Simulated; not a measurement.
InSb (zinc blende): measured values beside static-lattice DFT from the program (plane waves, PAW), each functional on its own relaxed cell.

Basis and source of the measured values:
- a, V: static lattice; 0 K; static lattice: zero-point anharmonic expansion removed; as given in Daniel Mejia-Rodriguez, S. B. Trickey, Physical review. B. (2018), arXiv:1807.09216
- B₀: static lattice; 0 K; 0 K value with the zero-point phonon effect removed; as given in Daniel Mejia-Rodriguez, S. B. Trickey, Physical review. B. (2018), arXiv:1807.09216
- gap: E0, Γ; static lattice; as given in arXiv:2302.06325
- G_Hill: temperature not stated; as given in Cormac Toher, Corey Oses, Jose J. Plata et al., Physical Review Materials (2017), arXiv:1611.05714
- C11, C12, C44: 0 K or low temperature; as given in J. Buckeridge, T. D. Veal, C. R. A. Catlow et al., Physical review. B. (2019), arXiv:1907.13063
- ω_TO: room temperature; as given in arXiv:1704.04770
- ΔH_f: room temperature; 298 K; as given in Yubo Zhang, Daniil A. Kitchaev, Julia Yang et al., npj Computational Materials (2018), doi:10.1038/s41524-018-0065-z

```
quantity        measured    LDA  PBE
--------------  --------  -----  ---
a (Å)              6.468  6.450  [?]
V (Å³/atom)        33.82  33.54  [?]
B₀ (GPa)            46.1   46.4  [?]
gap (eV)            0.26   0.00  [?]
G_Hill (GPa)        22.1   22.1    –
C11 (GPa)           69.2   66.0    –
C12 (GPa)           37.9   36.6    –
C44 (GPa)           31.3   29.1    –
ω_TO (cm⁻¹)          180    178    –
ΔH_f (eV/atom)     -0.16  -0.09  [?]
```

**Question.** Complete the blanks.

**Answer.** 
- a (Å), PBE: 6.635
- V (Å³/atom), PBE: 36.52
- B₀ (GPa), PBE: 36.7
- gap (eV), PBE: 0.00
- ΔH_f (eV/atom), PBE: -0.13

Errors where the measurement is reduced to the static lattice: a: LDA -0.3 %, PBE 2.6 %; V: LDA -0.8 %, PBE 8.0 %; B₀: LDA 0.7 %, PBE -20.4 %; gap: LDA -100.0 %, PBE -100.0 %.

Where the basis is not the static lattice, differences also hold thermal and zero-point effects, which the calculations leave out.

All cells were relaxed under the symmetry of their starts (and spin orders); stability against distortions was not tested throughout. Scalar-relativistic: spin–orbit coupling is off unless named, which matters more the heavier the elements.

Potentials: the earlier of the program's two PAW sets. The files were generated under PBE; for other functionals the program regenerates the frozen cores, and for LDA and PBEsol the local potential too.

The program is a plane-wave DFT code.

Formation energies count from the lowest solids of the elements computed at the same level, not from gases.
